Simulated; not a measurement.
Problem. Nb (bcc (W type), Im-3m) is relaxed with PBE+D3(BJ) (plane waves, PAW). What lattice parameters of the conventional cell result?

Solution. a = 3.267 Å.

Measured, for comparison: a (Å) 3.294 [static lattice; 0 K; as given in Daniel Mejia-Rodriguez, S. B. Trickey, Physical review. B. (2018), arXiv:1807.09216] against 3.267. The calculation is for a static lattice.

The cell was relaxed with PBE+D3(BJ) under the symmetry of its start. The run is not spin-polarised. The pairwise dispersion correction was not fitted to metals.

Potentials: the earlier of the program's two PAW sets.
